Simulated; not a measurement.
Property card for ScIr2

ScIr2 (cubic Laves (MgCu2 type), space group No. 227), a = b = c = 7.324 Å, α = β = γ = 90.00°; the cell used has 6 atoms.

Space group Fd-3m (No. 227), cubic Laves (MgCu2 type); conventional cell a = b = c = 7.3239 Å, α = β = γ = 90.00°.

Method: plane-wave PAW PBEsol. Structure relaxed to zero pressure with the same functional. Other levels are named where they apply.

Cell and energy:

```json
{
 "volume_per_atom": "16.37 Å³",
 "density": "14.52 g/cm³",
 "Formation energy from the elements (no fitted shifts)": "-70 kJ/mol-atom"
}
```

Electronic structure:

```json
{
  "electronic_character": "metallic (no gap)",
  "Density of states at the Fermi level": "0.55 states/eV per atom (mean over ±0.08 eV)",
  "Gap with spin–orbit coupling": "none (metallic)"
}
```

Mechanics:

```json
{
  "Bulk modulus (Birch–Murnaghan fit)": "238 GPa",
  "Pressure derivative B′": "4.6",
  "Elastic constants (relaxed ions, GPa)": "C11 = 344, C12 = 185, C44 = 136",
  "mechanical_stability": "stable (all eigenvalues of C positive)",
  "hill_bulk_and_shear_moduli": "238 and 110 GPa",
  "Young's modulus": "285 GPa",
  "Poisson's ratio": "0.30",
  "debye_temperature_from_the_elastic_constants": "360 K"
}
```

Phonons:

```json
{
  "highest_zone_centre_frequency": "7.91 THz",
  "zone_centre_stability": "unstable, softest mode 44i cm⁻¹"
}
```

Measured values beside these (the calculation is for a static lattice, so differences also hold thermal and zero-point effects unless the basis says static lattice):

```tsv
quantity	measured	PBEsol	basis and source
ΔH_f (eV/atom)	-0.69	-0.72	room temperature; 298 K; as given in Amanda Wang, Ryan Kingsbury, Matthew McDermott et al., Scientific Reports (2021), doi:10.1038/s41598-021-94550-5
```

The workflow started from an entry of the Crystallography Open Database (COD). Its standing as an ambient phase is unchecked. The PBEsol relaxation kept the symmetry of its start; of distortions, only those at the zone centre were tested, and some modes there are weakly imaginary. No spin polarisation was allowed. As this level gives no gap, shear constants depend on the k-mesh and smearing (Fermi–Dirac, 0.1 eV here). As this level gives no gap, phonon frequencies hold no LO–TO term and depend on the k-mesh and smearing (Fermi–Dirac, 0.1 eV here). The references are the lowest solids computed at this level, not always the standard phases. Spin–orbit coupling is left out wherever it is not named.

Potentials: the later of the program's two PAW sets.
